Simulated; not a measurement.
Rock-salt BaSe was calculated with B3LYP (VWN-RPA form) (PAW).

Settings: plane-wave cutoff 460 eV, 8×8×8 k mesh, Fermi–Dirac smearing 0.01 eV, scalar-relativistic PAW data made under PBE.

The volume scan:

| V (Å³/atom) | E − E_lowest (meV/atom) | P (GPa) |
|---|---|---|
| 36.234 | 11.02 | 2.006 |
| 37.188 | 2.35 | 0.933 |
| 37.786 | 0.00 | 0.331 |
| 39.095 | 2.13 | -0.819 |
| 40.049 | 9.17 | -1.532 |

Question: Fit the third-order Birch–Murnaghan equation and give B0 and B′.

Answer: V0 = 38.140 Å³/atom, B0 = 34.9 GPa, B′ = 4.4 (fit to the energies at full precision).

Measured, for comparison: equilibrium volume per atom 35.85 Å³/atom (room temperature, not corrected to a static lattice; as tabulated in Lucero et al. (2012), arXiv:1111.4515). Computed (rounded) less measured: equilibrium volume per atom +6.4 %.

Spin–orbit coupling is not included.

Static lattice: no zero-point or thermal effects.
